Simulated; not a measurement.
# H6NPSi: a spread of methods and bases

Aim: run H6NPSi under a spread of inputs, and see what each costs and gives.

Method: the settings change from run to run; program: unnamed code, Gaussian basis.

1 further run of the same task is left out (it didn't finish).

## Step 1: The geometry

An earlier PBE0-D4 in a triple-zeta def2 set relaxation fixed the geometry.

9 atoms, charge 0, spin multiplicity 1.

Atoms are counted from 1 here; the program's logs count them from 0.

Bond lengths: Si1–N2 1.726 Å, Si1–H4 1.488 Å, Si1–H5 1.486 Å, Si1–H6 1.488 Å, N2–P3 1.705 Å, N2–H7 1.006 Å, P3–H8 1.426 Å, P3–H9 1.426 Å. Angles: N2–Si1–H4 110.7°, N2–Si1–H5 108.0°, N2–Si1–H6 110.7°, H4–Si1–H5 109.9°, H4–Si1–H6 107.6°, H5–Si1–H6 109.9°, Si1–N2–P3 126.5°, Si1–N2–H7 119.7°, P3–N2–H7 113.8°, N2–P3–H8 100.3°, N2–P3–H9 100.3°, H8–P3–H9 92.2°.

## Step 2: B97M-V/def2-TZVPD

Set apart from the defaults: unrestricted orbitals, coordinates scaled by 1.05, finite nuclei.

in.yaml

```yaml
crystal:
  periodic: [false, false, false]
  atoms:
    - {symbol: Si, position_ang: [-0.472965, 0.694803, -0.894698]}
    - {symbol: N, position_ang: [0.910490, -0.087839, -0.023940]}
    - {symbol: P, position_ang: [0.803297, -1.128621, 1.428537]}
    - {symbol: H, position_ang: [-1.478570, -0.381374, -1.415046]}
    - {symbol: H, position_ang: [0.109404, 1.502585, -2.096495]}
    - {symbol: H, position_ang: [-1.256829, 1.652007, 0.059132]}
    - {symbol: H, position_ang: [1.897300, 0.059116, -0.371323]}
    - {symbol: H, position_ang: [-0.302241, -2.050244, 1.017313]}
    - {symbol: H, position_ang: [-0.116962, -0.309153, 2.278563]}
basis:
  gaussian: {orbitals: def2-TZVPD, nuclear_model: gaussian}
magnetization: {spin_polarized: true, initial_magnetization: 0}
hamiltonian: {xc: {name: B97M-V}}
```

On the command line:

```
$ dft run in.yaml --threads 2 --pin off --events-out ev --progress --plain --max-ram 4352MiB
```

Standard output:

```text
Functional definition: B97M-V
  name "B97M-V"
  cite "Mardirossian & Head-Gordon, J. Chem. Phys. 142, 074111 (2015) doi:10.1063/1.4907719"
  cite "Becke, J. Chem. Phys. 107, 8554 (1997) doi:10.1063/1.475007"
  cite "Vydrov & Van Voorhis, J. Chem. Phys. 133, 244103 (2010) doi:10.1063/1.3521275"
  # Of w^i u^j: cxij and so on, Table III.
  parameter cx00 = 1.000
  parameter cx01 = 1.308
  parameter cx02 = 1.901
  parameter cx10 = 0.416
  parameter cx11 = 3.070
  parameter css00 = 1.000
  parameter css02 = -1.855
  parameter css10 = -5.668
  parameter css32 = -20.497
  parameter css42 = -20.364
  parameter cos00 = 1.000
  parameter cos01 = 1.573
  parameter cos03 = -6.298
  parameter cos10 = 2.535
  parameter cos32 = -6.427
  parameter b = 6.0
  parameter c = 0.01
  gx(w, u) = cx00 + cx01*u + cx02*u^2 + (cx10 + cx11*u)*w
  gss(w, u) = css00 + css02*u^2 + css10*w + (css32*w^3 + css42*w^4)*u^2
  gos(w, u) = cos00 + cos01*u + cos03*u^3 + cos10*w + cos32*w^3*u^2
  exchange = spin_sum(e_x_unif_s*gx(b97_w, b97_u_x))
  correlation = spin_sum(e_c_pw_mod_same_spin*gss(b97_w, b97_u_same))
      + integral(e_c_pw_mod_opposite_spin*gos(b97_w_opposite, b97_u_opposite)) + vv10(b, c)
1035 factors; their error is unknown
mean field evaluation 1: about -18744.0036 eV, gradient 4.0e1 eV
mean field evaluation 2: about -18714.3807 eV, gradient 8.0e1 eV
mean field evaluation 4: about -18750.4948 eV, gradient 3.3e0 eV
mean field evaluation 8: about -18750.5741 eV, gradient 4.0e-2 eV
mean field evaluation 16: about -18750.5516 eV, gradient 4.3e-5 eV
mean field -18750.55155472 eV, -689.0700600557 hartree, gradient 4.3e-5 eV, S^2 0.000000; 0 other end points of the search recorded, 0 dependent functions left out
reference -18750.55162289 eV, -689.0700625609 hartree; 21, 21 occupied and 156, 156 virtual orbitals, 1035 factors
Total energy: -18750.55162289 eV, -689.0700625609 hartree
```

It took 19 s on 2 threads of Arm Neoverse V1, shared host.

⟨S²⟩ 0.000.

## Step 3: BHLYP/def2-SVPD

Options: a grid of angular degree 47, finite nuclei.

in.yaml

```yaml
crystal:
  periodic: [false, false, false]
  atoms:
    - {symbol: Si, position_ang: [-0.450443, 0.661717, -0.852093]}
    - {symbol: N, position_ang: [0.867133, -0.083656, -0.022800]}
    - {symbol: P, position_ang: [0.765045, -1.074877, 1.360512]}
    - {symbol: H, position_ang: [-1.408162, -0.363213, -1.347663]}
    - {symbol: H, position_ang: [0.104194, 1.431033, -1.996662]}
    - {symbol: H, position_ang: [-1.196980, 1.573340, 0.056316]}
    - {symbol: H, position_ang: [1.806952, 0.056301, -0.353641]}
    - {symbol: H, position_ang: [-0.287848, -1.952614, 0.968869]}
    - {symbol: H, position_ang: [-0.111392, -0.294431, 2.170060]}
basis:
  gaussian: {orbitals: def2-SVPD, final_grid: {core_spheres: 20, valence_spheres: 16, degree: 47}, nuclear_model: gaussian}
hamiltonian: {xc: {name: BHLYP}}
```

Launched as before.

Standard output:

```text
Functional definition: BHLYP
  name "BHLYP"
  cite "Becke, J. Chem. Phys. 98, 1372 (1993) doi:10.1063/1.464304"
  cite "Becke, Phys. Rev. A 38, 3098 (1988) doi:10.1103/PhysRevA.38.3098"
  cite "Lee, Yang & Parr, Phys. Rev. B 37, 785 (1988) doi:10.1103/PhysRevB.37.785"
  parameter a = 0.5
  exchange = (1 - a)*b88_x + a*exact_x
  correlation = lyp_c
1119 factors; their error is unknown
mean field evaluation 1: about -18743.9480 eV, gradient 3.8e1 eV
mean field evaluation 2: about -18742.5779 eV, gradient 4.4e1 eV
mean field evaluation 4: about -18746.7820 eV, gradient 4.1e-1 eV
mean field evaluation 8: about -18747.0988 eV, gradient 2.3e-2 eV
mean field -18747.09881563 eV, -688.9431742344 hartree, gradient 2.6e-5 eV, S^2 0.000000; 0 other end points of the search recorded, 0 dependent functions left out
reference -18747.09899759 eV, -688.9431809211 hartree; 21, 21 occupied and 95, 95 virtual orbitals, 1119 factors
Total energy: -18747.09899759 eV, -688.9431809211 hartree
```

Run time: 2.8 s. Hardware: 2 threads of Arm Neoverse V1, shared host.

## Step 4: PBE/ANO-RCC-VTZP

This run has atoms shaken by 0.15 Å, a point charge of 0.50 e beside it, relativity set to none, the search for lower states set to light.

in.yaml

```yaml
crystal:
  periodic: [false, false, false]
  atoms:
    - {symbol: Si, position_ang: [-0.524883, 0.733610, -0.762622]}
    - {symbol: N, position_ang: [0.960008, -0.098337, 0.132668]}
    - {symbol: P, position_ang: [0.896561, -0.794511, 1.459409]}
    - {symbol: H, position_ang: [-1.214929, -0.319747, -1.521779]}
    - {symbol: H, position_ang: [0.011578, 1.406860, -2.073143]}
    - {symbol: H, position_ang: [-1.242326, 1.644788, -0.228189]}
    - {symbol: H, position_ang: [2.029423, 0.057604, -0.338214]}
    - {symbol: H, position_ang: [-0.379720, -2.027077, 0.804897]}
    - {symbol: H, position_ang: [-0.099420, -0.352214, 2.077891]}
basis:
  gaussian: {orbitals: ANO-RCC-VTZP, point_charges: [{charge: 0.50, position_ang: [5.470, 0.705, 0.189]}]}
hamiltonian: {xc: {name: PBE}, pseudopotentials: {relativity: none}}
scf: {lower_state_search: light}
```

Same command.

Standard output:

```text
Functional definition: PBE
  name "PBE"
  cite "Perdew, Burke & Ernzerhof, Phys. Rev. Lett. 77, 3865 (1996) doi:10.1103/PhysRevLett.77.3865"
  parent pbe
  parameter kappa = 0.804
  parameter beta = 0.06672455060314922
  exchange = pbe_x(kappa = kappa, mu = beta*pi^2/3)
  correlation = pbe_c(beta = beta)
1269 factors; their error is unknown
mean field evaluation 1: about -18723.1937 eV, gradient 6.9e1 eV
mean field evaluation 2: about -18673.5159 eV, gradient 1.4e2 eV
mean field evaluation 4: about -18732.5221 eV, gradient 8.3e0 eV
mean field evaluation 8: about -18732.7975 eV, gradient 7.3e-2 eV
mean field evaluation 16: about -18732.7475 eV, gradient 3.2e-5 eV
mean field -18732.74754656 eV, -688.4157748236 hartree, gradient 3.2e-5 eV, S^2 0.000000; 0 other end points of the search recorded, 0 dependent functions left out
reference -18732.74761574 eV, -688.4157773660 hartree; 21, 21 occupied and 161, 161 virtual orbitals, 1269 factors
WARN: the results are in doubt because the basis set is contracted for relativity, which is off
Total energy: -18732.74761574 eV, -688.4157773660 hartree
In doubt: the basis set is contracted for relativity, which is off
```

Wall time 4 s (2 threads of Arm Neoverse V1, shared host).

## Step 5: wB97M-V/def2-TZVPD

This run has charge +1, multiplicity 2, restricted open-shell orbitals, the search for lower states set to full.

in.yaml

```yaml
crystal:
  periodic: [false, false, false]
  atoms:
    - {symbol: Si, position_ang: [-0.450443, 0.661717, -0.852093]}
    - {symbol: N, position_ang: [0.867133, -0.083656, -0.022800]}
    - {symbol: P, position_ang: [0.765045, -1.074877, 1.360512]}
    - {symbol: H, position_ang: [-1.408162, -0.363213, -1.347663]}
    - {symbol: H, position_ang: [0.104194, 1.431033, -1.996662]}
    - {symbol: H, position_ang: [-1.196980, 1.573340, 0.056316]}
    - {symbol: H, position_ang: [1.806952, 0.056301, -0.353641]}
    - {symbol: H, position_ang: [-0.287848, -1.952614, 0.968869]}
    - {symbol: H, position_ang: [-0.111392, -0.294431, 2.170060]}
basis:
  gaussian: {orbitals: def2-TZVPD}
total_charge: 1
magnetization: {spin_polarized: false, initial_magnetization: 1}
hamiltonian: {xc: {name: wB97M-V}}
scf: {lower_state_search: full}
```

Same command.

Standard output (excerpt; [...] marks lines left out):

```text
Functional definition: wB97M-V
  name "wB97M-V"
  cite "Mardirossian & Head-Gordon, J. Chem. Phys. 144, 214110 (2016) doi:10.1063/1.4952647"
  cite "Becke, J. Chem. Phys. 107, 8554 (1997) doi:10.1063/1.475007"
  cite "Vydrov & Van Voorhis, J. Chem. Phys. 133, 244103 (2010) doi:10.1063/1.3521275"
  # Of w^i u^j: cxij and so on, Table III.
[...]
  gx(w, u) = 1 - cx + cx01*u + cx10*w
  gss(w, u) = css00 + css04*u^4 + css10*w + css20*w^2 + css43*w^4*u^3
  gos(w, u) = cos00 + cos10*w + (cos20 + cos21*u)*w^2 + (cos60 + cos61*u)*w^6
[...]
      + integral(e_c_pw_mod_opposite_spin*gos(b97_w_opposite, b97_u_opposite)) + vv10(b, c)
1044 factors; their error is unknown
395 factors; integrals over basis functions are off by at most 5.5e-6 eV
[...]
mean field -18743.83256596 eV, -688.8231417729 hartree, gradient 5.0e-6 eV, S^2 0.750000; 9 other end points of the search recorded, 0 dependent functions left out
reference -18743.83261695 eV, -688.8231436469 hartree; 21, 20 occupied and 156, 157 virtual orbitals, 1044 factors
Total energy: -18743.83261695 eV, -688.8231436469 hartree
```

It took 3.5 min on 2 threads of Arm Neoverse V1, shared host; peak memory 0.9 GiB.

## Step 6: r2SCAN50/def2-SVP

Changes to in.yaml since step 5:

```diff
@@ -13,6 +13,4 @@
 basis:
-  gaussian: {orbitals: def2-TZVPD}
-total_charge: 1
-magnetization: {spin_polarized: false, initial_magnetization: 1}
-hamiltonian: {xc: {name: wB97M-V}}
-scf: {lower_state_search: full}
+  gaussian: {orbitals: def2-SVP}
+hamiltonian: {xc: {name: r2SCAN50}}
+output: {forces: true}
```

The command is unchanged.

Standard output (excerpt; [...] marks lines left out):

```text
Functional definition: r2SCAN50
  name "r2SCAN50"
  cite "Bursch, Neugebauer, Ehlert & Grimme, J. Chem. Phys. 156, 134105 (2022) doi:10.1063/5.0086040"
  cite "Furness, Kaplan, Ning, Perdew & Sun, J. Phys. Chem. Lett. 11, 8208 (2020) doi:10.1021/acs.jpclett.0c02405"
  cite "Furness, Kaplan, Ning, Perdew & Sun, J. Phys. Chem. Lett. 11, 9248 (2020) doi:10.1021/acs.jpclett.0c03077"
  parent r2scan
[...]
777 factors; integrals over basis functions are off by at most 1.1e-3 eV
[...]
mean field -18744.72828620 eV, -688.8560588848 hartree, gradient 7.5e-5 eV, S^2 0.000000; 0 other end points of the search recorded, 0 dependent functions left out
[...]
reference -18744.72829198 eV, -688.8560590972 hartree; 21, 21 occupied and 59, 59 virtual orbitals, 777 factors
Total energy: -18744.72829198 eV, -688.8560590972 hartree
Atom 0 at    -0.450443     0.661717    -0.852093 Å, force    -0.036593     0.060670    -0.078408 eV/Å
Atom 1 at     0.867133    -0.083656    -0.022800 Å, force     0.132857    -0.023984     0.015712 eV/Å
Atom 2 at     0.765045    -1.074877     1.360512 Å, force    -0.172780    -0.009647     0.039059 eV/Å
Atom 3 at    -1.408162    -0.363213    -1.347663 Å, force     0.030171     0.072035     0.015888 eV/Å
Atom 4 at     0.104194     1.431033    -1.996662 Å, force    -0.055213    -0.046288     0.072554 eV/Å
Atom 5 at    -1.196980     1.573340     0.056316 Å, force     0.018779    -0.041504    -0.066793 eV/Å
Atom 6 at     1.806952     0.056301    -0.353641 Å, force    -0.091564    -0.000142     0.013391 eV/Å
Atom 7 at    -0.287848    -1.952614     0.968869 Å, force     0.091713     0.042512     0.029163 eV/Å
Atom 8 at    -0.111392    -0.294431     2.170060 Å, force     0.082631    -0.053653    -0.040566 eV/Å
Dipole moment:     0.040543     0.069810    -0.101834 e Å
```

Wall time 3.2 s (2 threads of Arm Neoverse V1, shared host).

Largest force 0.177 eV/Å, dipole 0.62 D.

## Step 7: wB97/cc-pVTZ-DK

Changes to in.yaml since step 6:

```diff
@@ -13,4 +13,4 @@
 basis:
-  gaussian: {orbitals: def2-SVP}
-hamiltonian: {xc: {name: r2SCAN50}}
+  gaussian: {orbitals: cc-pVTZ-DK}
+hamiltonian: {xc: {name: wB97}}
 output: {forces: true}
```

Launched as before.

Standard output (excerpt; [...] marks lines left out):

```text
Functional definition: wB97
  name "wB97"
  cite "Chai & Head-Gordon, J. Chem. Phys. 128, 084106 (2008) doi:10.1063/1.2834918"
  cite "Becke, J. Chem. Phys. 107, 8554 (1997) doi:10.1063/1.475007"
[...]
  # The coefficients of nought are those of the uniform gas.
[...]
      + integral(e_c_pw_opposite_spin*poly(b97_u_opposite, 1, cos1, cos2, cos3, cos4))
1077 factors; their error is unknown
350 factors; integrals over basis functions are off by at most 2.9e-5 eV
[...]
mean field -18794.79553533 eV, -690.6959963534 hartree, gradient 6.5e-6 eV, S^2 0.000000; 0 other end points of the search recorded, 0 dependent functions left out
[...]
reference -18794.79552445 eV, -690.6959959537 hartree; 21, 21 occupied and 161, 161 virtual orbitals, 1077 factors
Total energy: -18794.79552445 eV, -690.6959959537 hartree
Relativity: scalar
Atom 0 at    -0.450443     0.661717    -0.852093 Å, force    -0.151545     0.103352    -0.119623 eV/Å
Atom 1 at     0.867133    -0.083656    -0.022800 Å, force     0.208704     0.022446    -0.060806 eV/Å
Atom 2 at     0.765045    -1.074877     1.360512 Å, force    -0.157301    -0.102757     0.165601 eV/Å
Atom 3 at    -1.408162    -0.363213    -1.347663 Å, force     0.010913     0.015755     0.009679 eV/Å
Atom 4 at     0.104194     1.431033    -1.996662 Å, force    -0.016431    -0.018967     0.029001 eV/Å
Atom 5 at    -1.196980     1.573340     0.056316 Å, force     0.008384    -0.016026    -0.013703 eV/Å
Atom 6 at     1.806952     0.056301    -0.353641 Å, force    -0.043350    -0.006236     0.014945 eV/Å
Atom 7 at    -0.287848    -1.952614     0.968869 Å, force     0.073159     0.033312     0.010710 eV/Å
Atom 8 at    -0.111392    -0.294431     2.170060 Å, force     0.067467    -0.030879    -0.035803 eV/Å
Dipole moment:     0.053902     0.078149    -0.115446 e Å
```

Wall time 7.5 s (2 threads of Arm Neoverse V1, shared host).

Largest force 0.250 eV/Å, dipole 0.72 D.

## Step 8: wB97X/ANO-RCC-VTZP

Set apart from the defaults: multiplicity 3.

Changes to in.yaml since step 7:

```diff
@@ -13,4 +13,4 @@
 basis:
-  gaussian: {orbitals: cc-pVTZ-DK}
-hamiltonian: {xc: {name: wB97}}
-output: {forces: true}
+  gaussian: {orbitals: ANO-RCC-VTZP}
+magnetization: {spin_polarized: true, initial_magnetization: 2}
+hamiltonian: {xc: {name: wB97X}}
```

The command is unchanged.

Standard output (excerpt; [...] marks lines left out):

```text
Functional definition: wB97X
  name "wB97X"
  cite "Chai & Head-Gordon, J. Chem. Phys. 128, 084106 (2008) doi:10.1063/1.2834918"
  cite "Becke, J. Chem. Phys. 107, 8554 (1997) doi:10.1063/1.475007"
[...]
  # The coefficients of nought are those of the uniform gas.
[...]
      + exact_x_lr(omega)
[...]
      + integral(e_c_pw_opposite_spin*poly(b97_u_opposite, 1, cos1, cos2, cos3, cos4))
1274 factors; their error is unknown
372 factors; integrals over basis functions are off by at most 1.1e-5 eV
[...]
mean field -18789.98254408 eV, -690.5191221874 hartree, gradient 2.8e-5 eV, S^2 2.004338; 6 other end points of the search recorded, 0 dependent functions left out
reference -18789.98253035 eV, -690.5191216826 hartree; 22, 20 occupied and 160, 162 virtual orbitals, 1274 factors
Total energy: -18789.98253035 eV, -690.5191216826 hartree
Relativity: scalar
```

It took 74 s on 2 threads of Arm Neoverse V1, shared host; peak memory 0.99 GiB.

⟨S²⟩ 2.004.

## Step 9: SPW92/aug-cc-pVTZ

Options: unrestricted orbitals.

Changes to in.yaml since step 8:

```diff
@@ -13,4 +13,5 @@
 basis:
-  gaussian: {orbitals: ANO-RCC-VTZP}
-magnetization: {spin_polarized: true, initial_magnetization: 2}
-hamiltonian: {xc: {name: wB97X}}
+  gaussian: {orbitals: aug-cc-pVTZ}
+magnetization: {spin_polarized: true, initial_magnetization: 0}
+hamiltonian: {xc: {name: SPW92}}
+output: {forces: true}
```

Launched as before.

Standard output (excerpt; [...] marks lines left out):

```text
Functional definition: SPW92
  name "SPW92"
  cite "Dirac, Proc. Camb. Phil. Soc. 26, 376 (1930) doi:10.1017/S0305004100016108"
  cite "Slater, Phys. Rev. 81, 385 (1951) doi:10.1103/PhysRev.81.385"
  cite "Perdew & Wang, Phys. Rev. B 45, 13244 (1992) doi:10.1103/PhysRevB.45.13244"
[...]
1254 factors; their error is unknown
[...]
mean field -18676.29420339 eV, -686.3411527277 hartree, gradient 2.0e-5 eV, S^2 0.000000; 0 other end points of the search recorded, 0 dependent functions left out
[...]
reference -18676.29427516 eV, -686.3411553652 hartree; 21, 21 occupied and 263, 263 virtual orbitals, 1254 factors
Total energy: -18676.29427516 eV, -686.3411553652 hartree
Atom 0 at    -0.450443     0.661717    -0.852093 Å, force     0.104190    -0.065854     0.075360 eV/Å
Atom 1 at     0.867133    -0.083656    -0.022800 Å, force    -0.360554    -0.019433     0.080617 eV/Å
Atom 2 at     0.765045    -1.074877     1.360512 Å, force     0.437598    -0.062862     0.023390 eV/Å
Atom 3 at    -1.408162    -0.363213    -1.347663 Å, force    -0.136860    -0.167375    -0.060665 eV/Å
Atom 4 at     0.104194     1.431033    -1.996662 Å, force     0.080765     0.104855    -0.156458 eV/Å
Atom 5 at    -1.196980     1.573340     0.056316 Å, force    -0.104021     0.126347     0.152044 eV/Å
Atom 6 at     1.806952     0.056301    -0.353641 Å, force     0.447221     0.069486    -0.161554 eV/Å
Atom 7 at    -0.287848    -1.952614     0.968869 Å, force    -0.252141    -0.156011    -0.094711 eV/Å
Atom 8 at    -0.111392    -0.294431     2.170060 Å, force    -0.216198     0.170847     0.141978 eV/Å
Dipole moment:     0.045520     0.079089    -0.115483 e Å
```

Wall time 6 s (2 threads of Arm Neoverse V1, shared host); peak memory 0.46 GiB.

Largest force 0.481 eV/Å, dipole 0.71 D, ⟨S²⟩ 0.000.

## Step 10: CAM-B3LYP/def2-SVP

This run has charge +1, multiplicity 2, restricted open-shell orbitals, atoms shaken by 0.03 Å, D4 dispersion.

in.yaml

```yaml
crystal:
  periodic: [false, false, false]
  atoms:
    - {symbol: Si, position_ang: [-0.462707, 0.695729, -0.854240]}
    - {symbol: N, position_ang: [0.833721, -0.091099, -0.043178]}
    - {symbol: P, position_ang: [0.823329, -1.073956, 1.334686]}
    - {symbol: H, position_ang: [-1.400593, -0.365134, -1.313813]}
    - {symbol: H, position_ang: [0.084218, 1.419675, -1.963724]}
    - {symbol: H, position_ang: [-1.242139, 1.572356, 0.020200]}
    - {symbol: H, position_ang: [1.850203, 0.061666, -0.381064]}
    - {symbol: H, position_ang: [-0.343224, -1.991002, 0.962835]}
    - {symbol: H, position_ang: [-0.122427, -0.355049, 2.172043]}
basis:
  gaussian: {orbitals: def2-SVP}
total_charge: 1
magnetization: {spin_polarized: false, initial_magnetization: 1}
hamiltonian: {xc: {name: CAM-B3LYP}, dispersion: d4}
output: {forces: true}
```

Launched as before.

Standard output (excerpt; [...] marks lines left out):

```text
Functional definition: CAM-B3LYP
  name "CAM-B3LYP"
  cite "Yanai, Tew & Handy, Chem. Phys. Lett. 393, 51 (2004) doi:10.1016/j.cplett.2004.06.011"
  cite "Iikura, Tsuneda, Yanai & Hirao, J. Chem. Phys. 115, 3540 (2001) doi:10.1063/1.1383587"
  cite "Becke, Phys. Rev. A 38, 3098 (1988) doi:10.1103/PhysRevA.38.3098"
  cite "Lee, Yang & Parr, Phys. Rev. B 37, 785 (1988) doi:10.1103/PhysRevB.37.785"
  cite "Vosko, Wilk & Nusair, Can. J. Phys. 58, 1200 (1980) doi:10.1139/p80-159"
[...]
  # Exact exchange under (alpha + beta erf(omega r))/r, Becke's under what is left of 1/r.
[...]
777 factors; integrals over basis functions are off by at most 1.2e-3 eV
300 factors; integrals over basis functions are off by at most 1.6e-5 eV
[...]
mean field -18737.43159564 eV, -688.5879104526 hartree, gradient 1.1e-5 eV, S^2 0.750000; 4 other end points of the search recorded, 0 dependent functions left out
[...]
Total energy: -18737.56120040 eV, -688.5926733394 hartree
Atom 0 at    -0.462707     0.695729    -0.854240 Å, force    -2.346183     1.033438    -1.570417 eV/Å
Atom 1 at     0.833721    -0.091099    -0.043178 Å, force     2.892245     0.389038    -0.400431 eV/Å
Atom 2 at     0.823329    -1.073956     1.334686 Å, force    -0.851551    -2.271259     2.242942 eV/Å
Atom 3 at    -1.400593    -0.365134    -1.313813 Å, force     0.206644    -0.268558     0.142328 eV/Å
Atom 4 at     0.084218     1.419675    -1.963724 Å, force     0.528333     0.417677    -0.637072 eV/Å
Atom 5 at    -1.242139     1.572356     0.020200 Å, force     0.035750     0.155535     0.668969 eV/Å
Atom 6 at     1.850203     0.061666    -0.381064 Å, force    -1.789730    -0.395610     0.156922 eV/Å
Atom 7 at    -0.343224    -1.991002     0.962835 Å, force     1.219492     0.785273     0.004450 eV/Å
Atom 8 at    -0.122427    -0.355049     2.172043 Å, force     0.105000     0.154466    -0.607692 eV/Å
Dipole moment:     0.061446     0.038164    -0.063082 e Å
```

It took 6.5 s on 2 threads of Arm Neoverse V1, shared host.

Largest force 3.304 eV/Å.

## Step 11: The runs in one table

```csv
level,charge,multiplicity,geometry,functions,energy (eV),time
B97M-V/def2-TZVPD,0,1,scaled,177,-18750.552,19 s
BHLYP/def2-SVPD,0,1,relaxed,116,-18747.099,2.8 s
PBE/ANO-RCC-VTZP,0,1,"shaken, point charge",182,-18732.748,4 s
wB97M-V/def2-TZVPD,1,2,relaxed,177,-18743.833,3.5 min
r2SCAN50/def2-SVP,0,1,relaxed,80,-18744.728,3.2 s
wB97/cc-pVTZ-DK,0,1,relaxed,182,-18794.796,7.5 s
wB97X/ANO-RCC-VTZP,0,3,relaxed,182,-18789.983,74 s
SPW92/aug-cc-pVTZ,0,1,relaxed,284,-18676.294,6 s
CAM-B3LYP/def2-SVP,1,2,shaken,80,-18737.561,6.5 s
```

## Step 12: What came out

| quantity | value |
| --- | --- |
| runs | 9 |
| quickest | BHLYP/def2-SVPD, 2.8 s |
| slowest | wB97M-V/def2-TZVPD, 3.5 min |
| spread of total energies, same state and geometry | 118.5 eV |
| dipole, same state and geometry | 0.62 to 0.72 D |

In words: Run time spans a factor of 75, from BHLYP/def2-SVPD to wB97M-V/def2-TZVPD. The jobs differ in tasks and options as well as level. The totals spread over 119 eV; they can't be compared across methods or bases. Some of these runs are scalar-relativistic and others not, which shifts the totals of all-electron atoms past neon by eV; core potentials, where a basis has them, take the core out of the total altogether. At the PBE0-D4/def2-TZVP geometry and in the same state, runs without warnings or point charges leave forces up to 0.48 eV/Å (SPW92/aug-cc-pVTZ). At that geometry and state the dipole changes by 15 % between the lowest and highest value.
